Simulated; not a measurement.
**B2+ (quartet): the correlation ladder at distance B1–B2 = 2.553 Å, cc-pVTZ**

How much of the correlation energy of B2+ (quartet) does each wave-function method recover here?

Method: cc-pVTZ, core rule «outside noble gas», up to 2 orbitals frozen; program: unnamed code, Gaussian basis.

To be run: UHF; CCSD(T) on ROHF; CCSD(T) on UHF; BCCD(T) on ROHF; CISD as a restricted active space (open shells left free, so some higher excitations enter); CCSDT(Q) on ROHF; CCSDT(Q) on UHF; CASSCF and MRCISD+Q, 5 electrons in 5 orbitals; CASSCF and NEVPT2, 5 electrons in 5 orbitals; CASSCF and MRCISD+Q, 5 electrons in 8 orbitals; CASSCF and NEVPT2, 5 electrons in 8 orbitals; Full CI; Full CI in the symmetry of the determinant.

29 further runs of the same task are left out: 8 for a known fault of the program, 15 that didn't finish, 6 set aside as unsound or not needed. Runs told in other sessions of the task aren't counted.

## 1. The system

The geometry derives from a PBE0/def2-TZVP stationary point (not a proven minimum). One bond is set to the value named and the two fragments are kept rigid.

2 atoms, charge 1, spin multiplicity 4.

Atoms are counted from 1 here; the program's logs count them from 0.

No contacts short enough for the rule that draws bonds.

Geometry (Å):

```xyz
2

B     0.00000    0.00000    0.00000
B     0.00000    0.00000    2.55300
```

In the tables R marks a restricted open-shell determinant and U an unrestricted one; 'pair' is the active space of 5 electrons in 5 orbitals; 'valence' is the active space of 5 electrons in 8 orbitals; energies count from the table's Hartree-Fock row.

## 2. UHF

in.yaml

```yaml
crystal:
  periodic: [false, false, false]
  atoms:
    - {symbol: B, position_ang: [0.000000, 0.000000, 0.000000]}
    - {symbol: B, position_ang: [0.000000, 0.000000, 2.553000]}
basis:
  gaussian: {orbitals: cc-pVTZ}
total_charge: 1
magnetization: {spin_polarized: true, initial_magnetization: 3}
hamiltonian: {xc: hf}
output: {orbitals: {seedname: orbitals}}
```

On the command line:

```console
dft run in.yaml --threads 1 --pin off --events-out ev --progress --plain --max-ram 2393MiB
```

Log:

```text
Functional definition: HF
  name "HF"
  cite "Fock, Z. Phys. 61, 126 (1930) doi:10.1007/BF01340294"
  parent pbe
  exchange = exact_x
  correlation = 0
506 factors; their error is unknown
mean field evaluation 1: about -1324.1255 eV, gradient 5.1e0 eV
mean field evaluation 2: about -1324.5733 eV, gradient 2.7e0 eV
mean field evaluation 4: about -1324.8104 eV, gradient 3.3e-1 eV
mean field evaluation 8: about -1324.8291 eV, gradient 5.8e-3 eV
mean field evaluation 16: about -1324.8291 eV, gradient 1.6e-6 eV
mean field evaluation 32: about -1324.8291 eV, gradient 4.5e-5 eV
mean field evaluation 64: about -1320.0396 eV, gradient 1.3e1 eV
mean field evaluation 96: about -1324.8111 eV, gradient 6.1e0 eV
mean field evaluation 128: about -1325.1969 eV, gradient 4.2e0 eV
mean field evaluation 160: about -1325.3185 eV, gradient 3.8e-4 eV
mean field evaluation 192: about -1324.8291 eV, gradient 1.2e-3 eV
mean field -1326.24880695 eV, -48.7387446917 hartree, gradient 1.6e-5 eV, S^2 3.824712; 7 other end points of the search recorded, 0 dependent functions left out
reference -1326.24880695 eV, -48.7387446917 hartree; 6, 3 occupied and 54, 57 virtual orbitals, 506 factors
Total energy: -1326.24880695 eV, -48.7387446917 hartree
```

Run time: 0.87 s. Hardware: 1 thread of Arm Neoverse V1, shared host.

From the report: ⟨S²⟩ of the determinant 3.825 (pure quartet: 3.75).

## 3. CCSD(T) on ROHF

in.yaml

```yaml
crystal:
  periodic: [false, false, false]
  atoms:
    - {symbol: B, position_ang: [0.000000, 0.000000, 0.000000]}
    - {symbol: B, position_ang: [0.000000, 0.000000, 2.553000]}
basis:
  gaussian: {orbitals: cc-pVTZ}
total_charge: 1
magnetization: {spin_polarized: false, initial_magnetization: 3}
correlation: {method: ccsd_t, electrons: outside_noble_gas}
```

Launched as before.

Log, shortened:

```text
Functional definition: HF
  name "HF"
  cite "Fock, Z. Phys. 61, 126 (1930) doi:10.1007/BF01340294"
  parent pbe
[...]
359 factors; integrals over basis functions are off by at most 9.5e-4 eV
[...]
mean field -1325.94747058 eV, -48.7276707842 hartree, gradient 1.9e-6 eV, S^2 3.750000; 25 other end points of the search recorded, 0 dependent functions left out
[...]
determinant -1325.94747058 eV, -48.7276707842 hartree, with singles and doubles -1328.53376569 eV, -48.8227153764 hartree
determinant -1324.88866513 eV, -48.6887604017 hartree, with singles and doubles -1327.50731904 eV, -48.7849941581 hartree
determinant -1324.77415460 eV, -48.6845522174 hartree, with singles and doubles -1328.49578163 eV, -48.8213194880 hartree
determinant -1324.66452385 eV, -48.6805233617 hartree, with singles and doubles -1327.37372160 eV, -48.7800845425 hartree
[...]
determinant -1324.77415460 eV, -48.6845522174 hartree, with singles and doubles -1328.45218102 eV, -48.8197171953 hartree
determinant -1325.94747058 eV, -48.7276707842 hartree, with singles and doubles -1328.53078496 eV, -48.8226058368 hartree
determinant -1324.77415460 eV, -48.6845522174 hartree, with singles and doubles -1328.42693074 eV, -48.8187892644 hartree
2 core orbitals not correlated: weight in the atoms' cores, before any rotation towards them, 1.000 or more for the frozen orbitals, at most 0.000 for the correlated occupied ones
reference -1324.77415460 eV, -48.6845522174 hartree; 4, 1 occupied and 54, 57 virtual orbitals, 359 factors
second order -2.84818419 eV of doubles, -0.03806975 eV of singles
cycle   1  -2.95541219 eV  change   -6.8e-1 eV  update   1.0e-1
[...]
cycle  15  -3.65277533 eV  change    2.0e-7 eV  update   1.2e-6
perturbative correction -0.33850688 eV, -0.0124398984 hartree
WARN: these amplitudes may be one of several solutions (largest doubles amplitude 0.29, level shift 4.12 eV)
Total energy: -1328.76543681 eV, -48.8312291332 hartree
```

Run time: 10 s. Hardware: 1 thread of Arm Neoverse V1, shared host.

From the report: correlation -3.9913 eV; T1 0.055; largest double amplitude 0.29. The report flags that the cluster equations may have other roots.

## 4. CCSD(T) on UHF

Edit in.yaml of step 3 so:

```diff
@@ -8,3 +8,3 @@
 total_charge: 1
-magnetization: {spin_polarized: false, initial_magnetization: 3}
+magnetization: {spin_polarized: true, initial_magnetization: 3}
 correlation: {method: ccsd_t, electrons: outside_noble_gas}
```

Launched as before.

Log, shortened:

```text
Functional definition: HF
  name "HF"
  cite "Fock, Z. Phys. 61, 126 (1930) doi:10.1007/BF01340294"
  parent pbe
[...]
359 factors; integrals over basis functions are off by at most 9.5e-4 eV
[...]
mean field -1326.24881393 eV, -48.7387449482 hartree, gradient 1.3e-6 eV, S^2 3.824712; 26 other end points of the search recorded, 0 dependent functions left out
determinant -1326.24881393 eV, -48.7387449482 hartree, with singles and doubles -1328.52577753 eV, -48.8224218170 hartree
determinant -1325.44605001 eV, -48.7092439182 hartree, with singles and doubles -1328.37127256 eV, -48.8167438641 hartree
determinant -1325.31853347 eV, -48.7045577717 hartree, with singles and doubles -1327.44054627 eV, -48.7825403040 hartree
determinant -1325.17163150 eV, -48.6991592240 hartree, with singles and doubles -1327.03266470 eV, -48.7675509326 hartree
[...]
determinant -1324.82914114 eV, -48.6865729353 hartree, with singles and doubles -1328.45652133 eV, -48.8198766988 hartree
determinant -1326.24881393 eV, -48.7387449482 hartree, with singles and doubles -1328.54460098 eV, -48.8231135663 hartree
determinant -1325.44605001 eV, -48.7092439182 hartree, with singles and doubles -1328.41389361 eV, -48.8183101590 hartree
determinant -1324.82914114 eV, -48.6865729353 hartree, with singles and doubles -1328.43127643 eV, -48.8189489656 hartree
2 core orbitals not correlated: weight in the atoms' cores, before any rotation towards them, 1.000 or more for the frozen orbitals, at most 0.000 for the correlated occupied ones
reference -1326.24881393 eV, -48.7387449482 hartree; 4, 1 occupied and 54, 57 virtual orbitals, 359 factors
second order -1.41554335 eV of doubles, -0.00000000 eV of singles
cycle   1  -2.29578553 eV  change    1.5e-6 eV  update   2.7e-6
perturbative correction -0.12614157 eV, -0.0046356173 hartree
Total energy: -1328.67074103 eV, -48.8277491275 hartree
```

Wall time 10 s (1 thread of Arm Neoverse V1, shared host).

From the report: ⟨S²⟩ of the determinant 3.825 (pure quartet: 3.75); correlation -2.4219 eV; T1 0.081; largest double amplitude 0.18.

## 5. BCCD(T) on ROHF

Edit in.yaml of step 4 so:

```diff
@@ -8,3 +8,3 @@
 total_charge: 1
-magnetization: {spin_polarized: true, initial_magnetization: 3}
-correlation: {method: ccsd_t, electrons: outside_noble_gas}
+magnetization: {spin_polarized: false, initial_magnetization: 3}
+correlation: {method: bccd_t, electrons: outside_noble_gas}
```

The command is unchanged.

Log, shortened:

```text
Functional definition: HF
  name "HF"
  cite "Fock, Z. Phys. 61, 126 (1930) doi:10.1007/BF01340294"
  parent pbe
[...]
359 factors; integrals over basis functions are off by at most 9.5e-4 eV
[...]
mean field -1325.94747058 eV, -48.7276707842 hartree, gradient 1.9e-6 eV, S^2 3.750000; 25 other end points of the search recorded, 0 dependent functions left out
[...]
determinant -1325.94747058 eV, -48.7276707842 hartree, with singles and doubles -1328.53376569 eV, -48.8227153764 hartree
determinant -1324.88866513 eV, -48.6887604017 hartree, with singles and doubles -1327.50731904 eV, -48.7849941581 hartree
determinant -1324.77415460 eV, -48.6845522174 hartree, with singles and doubles -1328.49578163 eV, -48.8213194880 hartree
determinant -1324.66452385 eV, -48.6805233617 hartree, with singles and doubles -1327.37372160 eV, -48.7800845425 hartree
[...]
determinant -1324.77415460 eV, -48.6845522174 hartree, with singles and doubles -1328.45218102 eV, -48.8197171953 hartree
determinant -1325.94747058 eV, -48.7276707842 hartree, with singles and doubles -1328.53078496 eV, -48.8226058368 hartree
determinant -1324.77415460 eV, -48.6845522174 hartree, with singles and doubles -1328.42693074 eV, -48.8187892644 hartree
2 core orbitals not correlated: weight in the atoms' cores, before any rotation towards them, 1.000 or more for the frozen orbitals, at most 0.000 for the correlated occupied ones
reference -1324.77415460 eV, -48.6845522174 hartree; 4, 1 occupied and 54, 57 virtual orbitals, 359 factors
second order -2.84818419 eV of doubles, -0.03806975 eV of singles
cycle   1  -3.64994703 eV  change    2.8e-3 eV  update   1.3e-2
[...]
cycle  12  -3.62639872 eV  change   -3.7e-7 eV  update   1.3e-6
perturbative correction -0.34971711 eV, -0.0128518668 hartree
WARN: these amplitudes may be one of several solutions (largest doubles amplitude 0.29, level shift 4.12 eV)
Total energy: -1328.75027044 eV, -48.8306717793 hartree
```

Run time: 11 s. Hardware: 1 thread of Arm Neoverse V1, shared host.

From the report: correlation -3.9761 eV; largest double amplitude 0.29. The report flags that the cluster equations may have other roots.

## 6. CISD as a restricted active space (open shells left free, so some higher excitations enter)

Edit in.yaml of step 5 so:

```diff
@@ -9,2 +9,2 @@
 magnetization: {spin_polarized: false, initial_magnetization: 3}
-correlation: {method: bccd_t, electrons: outside_noble_gas}
+correlation: {active_space: {ras: {orbitals: [1, 3, 54], electrons: 5, max_holes: 2, max_particles: 2}, fixed_orbitals: true}}
```

Same command.

Log, shortened:

```text
Functional definition: HF
  name "HF"
  cite "Fock, Z. Phys. 61, 126 (1930) doi:10.1007/BF01340294"
  parent pbe
[...]
359 factors; integrals over basis functions are off by at most 9.5e-4 eV
[...]
mean field -1325.94747058 eV, -48.7276707842 hartree, gradient 1.9e-6 eV, S^2 3.750000; 18 other end points of the search recorded, 0 dependent functions left out
reference -1325.94747058 eV, -48.7276707842 hartree; 6, 3 occupied and 54, 57 virtual orbitals, 359 factors
state -1328.51629522 eV, -48.8220733485 hartree
Total energy: -1328.51629522 eV, -48.8220733485 hartree
```

Run time: 2.5 s. Hardware: 1 thread of Arm Neoverse V1, shared host.

From the report: 12,564 determinants.

## 7. CCSDT(Q) on ROHF

Edit in.yaml of step 6 so:

```diff
@@ -9,2 +9,2 @@
 magnetization: {spin_polarized: false, initial_magnetization: 3}
-correlation: {active_space: {ras: {orbitals: [1, 3, 54], electrons: 5, max_holes: 2, max_particles: 2}, fixed_orbitals: true}}
+correlation: {method: ccsdt_q, electrons: outside_noble_gas}
```

The command is unchanged.

Log, shortened:

```text
Functional definition: HF
  name "HF"
  cite "Fock, Z. Phys. 61, 126 (1930) doi:10.1007/BF01340294"
  parent pbe
[...]
685 factors; integrals over basis functions are off by at most 1.8e-7 eV
[...]
mean field -1325.94747874 eV, -48.7276710841 hartree, gradient 2.1e-6 eV, S^2 3.750000; 24 other end points of the search recorded, 0 dependent functions left out
[...]
determinant -1325.94747874 eV, -48.7276710841 hartree, with singles and doubles -1328.53378027 eV, -48.8227159123 hartree
determinant -1324.88867610 eV, -48.6887608047 hartree, with singles and doubles -1327.50734056 eV, -48.7849949488 hartree
determinant -1324.77415961 eV, -48.6845524015 hartree, with singles and doubles -1328.49579628 eV, -48.8213200267 hartree
determinant -1324.66453571 eV, -48.6805237973 hartree, with singles and doubles -1327.37373329 eV, -48.7800849724 hartree
[...]
determinant -1324.77415961 eV, -48.6845524015 hartree, with singles and doubles -1328.45219666 eV, -48.8197177699 hartree
determinant -1325.94747874 eV, -48.7276710841 hartree, with singles and doubles -1328.53079314 eV, -48.8226061373 hartree
determinant -1324.77415961 eV, -48.6845524015 hartree, with singles and doubles -1328.42693918 eV, -48.8187895746 hartree
[...]
2 core orbitals not correlated: weight in the atoms' cores, before any rotation towards them, 1.000 or more for the frozen orbitals, at most 0.000 for the correlated occupied ones
reference -1324.77415961 eV, -48.6845524015 hartree; 4, 1 occupied and 54, 57 virtual orbitals, 685 factors
second order -2.84819231 eV of doubles, -0.03807003 eV of singles
cycle   1  -2.95541382 eV  change   -6.8e-1 eV  update   1.1e-1
[...]
cycle  22  -4.06939703 eV  change   -1.6e-7 eV  update   1.0e-7
perturbative correction -0.02427230 eV, -0.0008919907 hartree
WARN: these amplitudes may be one of several solutions (largest doubles amplitude 0.36, level shift 4.12 eV)
Total energy: -1328.86782895 eV, -48.8349919748 hartree
```

Wall time 46 s (1 thread of Arm Neoverse V1, shared host); peak memory 0.38 GiB.

From the report: correlation -4.0937 eV; T1 0.060; largest double amplitude 0.36. The report flags that the cluster equations may have other roots.

## 8. CCSDT(Q) on UHF

Edit in.yaml of step 7 so:

```diff
@@ -8,3 +8,3 @@
 total_charge: 1
-magnetization: {spin_polarized: false, initial_magnetization: 3}
+magnetization: {spin_polarized: true, initial_magnetization: 3}
 correlation: {method: ccsdt_q, electrons: outside_noble_gas}
```

Launched as before.

Log, shortened:

```text
Functional definition: HF
  name "HF"
  cite "Fock, Z. Phys. 61, 126 (1930) doi:10.1007/BF01340294"
  parent pbe
[...]
685 factors; integrals over basis functions are off by at most 1.8e-7 eV
[...]
mean field -1326.24882244 eV, -48.7387452609 hartree, gradient 4.0e-6 eV, S^2 3.824712; 22 other end points of the search recorded, 0 dependent functions left out
determinant -1326.24882244 eV, -48.7387452609 hartree, with singles and doubles -1328.52579129 eV, -48.8224223228 hartree
determinant -1325.44605944 eV, -48.7092442649 hartree, with singles and doubles -1328.37128796 eV, -48.8167444303 hartree
determinant -1325.31854628 eV, -48.7045582427 hartree, with singles and doubles -1327.44056369 eV, -48.7825409442 hartree
determinant -1325.17164482 eV, -48.6991597136 hartree, with singles and doubles -1327.03268260 eV, -48.7675515906 hartree
[...]
determinant -1326.24882244 eV, -48.7387452609 hartree, with singles and doubles -1328.54460992 eV, -48.8231138946 hartree
determinant -1325.44605944 eV, -48.7092442649 hartree, with singles and doubles -1328.41390215 eV, -48.8183104726 hartree
determinant -1324.82914667 eV, -48.6865731385 hartree, with singles and doubles -1328.43128422 eV, -48.8189492521 hartree
2 core orbitals not correlated: weight in the atoms' cores, before any rotation towards them, 1.000 or more for the frozen orbitals, at most 0.000 for the correlated occupied ones
reference -1326.24882244 eV, -48.7387452609 hartree; 4, 1 occupied and 54, 57 virtual orbitals, 685 factors
second order -1.41554890 eV of doubles, -0.00000000 eV of singles
cycle   1  -1.79856686 eV  change   -3.8e-1 eV  update   7.9e-2
[...]
cycle  31  -2.59766622 eV  change   -7.5e-8 eV  update   9.1e-8
perturbative correction -0.02624229 eV, -0.0009643863 hartree
WARN: these amplitudes may be one of several solutions (largest doubles amplitude 0.50, level shift 0.00 eV)
Total energy: -1328.87273095 eV, -48.8351721201 hartree
```

Wall time 37 s (1 thread of Arm Neoverse V1, shared host); peak memory 0.35 GiB.

From the report: ⟨S²⟩ of the determinant 3.825 (pure quartet: 3.75); correlation -2.6239 eV; T1 0.164; largest double amplitude 0.50. The report flags that the cluster equations may have other roots.

## 9. CASSCF and MRCISD+Q, 5 electrons in 5 orbitals

in.yaml

```yaml
crystal:
  periodic: [false, false, false]
  atoms:
    - {symbol: B, position_ang: [0.000000, 0.000000, 0.000000]}
    - {symbol: B, position_ang: [0.000000, 0.000000, 2.553000]}
basis:
  gaussian: {orbitals: cc-pVTZ}
total_charge: 1
magnetization: {spin_polarized: false, initial_magnetization: 3}
correlation: {method: fic_mrcisd_q, electrons: outside_noble_gas, active_space: {window: {electrons: 5, orbitals: 5}}}
```

Launched as before.

Log, shortened:

```text
Functional definition: HF
  name "HF"
  cite "Fock, Z. Phys. 61, 126 (1930) doi:10.1007/BF01340294"
  parent pbe
[...]
359 factors; integrals over basis functions are off by at most 9.5e-4 eV
[...]
mean field -1325.94747058 eV, -48.7276707842 hartree, gradient 1.9e-6 eV, S^2 3.750000; 18 other end points of the search recorded, 0 dependent functions left out
reference -1324.77415460 eV, -48.6845522174 hartree; 6, 3 occupied and 54, 57 virtual orbitals, 359 factors
state -1326.72643136 eV, -48.7562970650 hartree
contracted CI cycle   1: correlation 0.00000000 eV, 0.0000000000 hartree, residual 8.50e0 eV
contracted CI cycle   2: correlation -1.51626111 eV, -0.0557215680 hartree, residual 2.92e0 eV
contracted CI cycle   3: correlation -1.73246476 eV, -0.0636669058 hartree, residual 1.41e0 eV
contracted CI cycle   4: correlation -1.78589050 eV, -0.0656302653 hartree, residual 7.29e-1 eV
[...]
contracted CI cycle   5: correlation -2.00214900 eV, -0.0735776186 hartree, residual 1.87e-1 eV
contracted CI cycle   6: correlation -2.00299450 eV, -0.0736086901 hartree, residual 7.92e-2 eV
contracted CI cycle   7: correlation -2.00313281 eV, -0.0736137729 hartree, residual 3.04e-2 eV
contracted CI cycle   8: correlation -2.00315318 eV, -0.0736145216 hartree, residual 1.22e-2 eV
contracted CI cycle   9: correlation -2.00315667 eV, -0.0736146498 hartree, residual 4.94e-3 eV
contracted CI cycle  10: correlation -2.00315726 eV, -0.0736146715 hartree, residual 2.07e-3 eV
contracted CI cycle  11: correlation -2.00315736 eV, -0.0736146753 hartree, residual 8.95e-4 eV
state -1326.59954789 eV, -48.7516341834 hartree; corrected -1328.76822892 eV, -48.8313317412 hartree
state -1326.72643136 eV, -48.7562970650 hartree; corrected -1328.78284916 eV, -48.8318690251 hartree
the orbitals are reached from a further start. From the first start the search ends at -1326.59950650 eV, -48.7516326626 hartree
Total energy: -1328.78284916 eV, -48.8318690251 hartree
```

Run time: 3.9 s. Hardware: 1 thread of Arm Neoverse V1, shared host.

From the report: 17 determinants; active occupations 1.93, 1.02, 1.00, 0.98, 0.07.

## 10. CASSCF and NEVPT2, 5 electrons in 5 orbitals

Edit in.yaml of step 9 so:

```diff
@@ -9,2 +9,2 @@
 magnetization: {spin_polarized: false, initial_magnetization: 3}
-correlation: {method: fic_mrcisd_q, electrons: outside_noble_gas, active_space: {window: {electrons: 5, orbitals: 5}}}
+correlation: {method: sc_nevpt2, electrons: outside_noble_gas, active_space: {window: {electrons: 5, orbitals: 5}}}
```

The command is unchanged.

Log, shortened:

```text
Functional definition: HF
  name "HF"
  cite "Fock, Z. Phys. 61, 126 (1930) doi:10.1007/BF01340294"
  parent pbe
[...]
359 factors; integrals over basis functions are off by at most 9.5e-4 eV
[...]
mean field -1325.94747058 eV, -48.7276707842 hartree, gradient 1.9e-6 eV, S^2 3.750000; 18 other end points of the search recorded, 0 dependent functions left out
reference -1324.77415460 eV, -48.6845522174 hartree; 6, 3 occupied and 54, 57 virtual orbitals, 359 factors
state -1326.72643136 eV, -48.7562970650 hartree
state -1326.72643136 eV, -48.7562970650 hartree; corrected -1327.77378978 eV, -48.7947867769 hartree
state -1326.59954789 eV, -48.7516341834 hartree
state -1326.59954789 eV, -48.7516341834 hartree; corrected -1327.93523632 eV, -48.8007198280 hartree
state -1326.59954789 eV, -48.7516341834 hartree; corrected -1327.93523632 eV, -48.8007198280 hartree
WARN: the results are in doubt because another end's mean lies 0.127 eV lower, and its corrected mean 0.161 eV higher
Total energy: -1327.93523632 eV, -48.8007198280 hartree
In doubt: another end's mean lies 0.127 eV lower, and its corrected mean 0.161 eV higher
```

Run time: 2.9 s. Hardware: 1 thread of Arm Neoverse V1, shared host.

From the report: 6 determinants; active occupations 1.72, 1.21, 1.00, 0.79, 0.28. Mind the lines of doubt at the end of the log.

(Continued in part 2 of 2.)
